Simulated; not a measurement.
In r²SCAN+D4 (plane waves, PAW), Bi in the A7 (α-As type) structure (R-3m) relaxes to a = 4.524 Å, c = 12.146 Å.

Electronic character: no gap, with almost no states at the Fermi level (zero-gap or semimetallic).

Measured, for comparison: V (Å³/atom) 35.13 [static lattice; 0 K; as given in K. Lejaeghere, V. Van Speybroeck, G. Van Oost et al., Critical reviews in solid state and materials sciences (2013), arXiv:1204.2733] against 35.88. The calculation is for a static lattice.

The cell was relaxed with r²SCAN+D4 under the symmetry of its start. The pairwise dispersion correction was not fitted to metals. Axis ratios of metals converge slowly with the k-mesh, so a and c are less sure than the volume. Scalar-relativistic: spin–orbit coupling is off unless named, which matters more the heavier the elements.

Potentials: the earlier of the program's two PAW sets. The files were generated under PBE; for other functionals the program regenerates the frozen cores, and for LDA and PBEsol the local potential too.
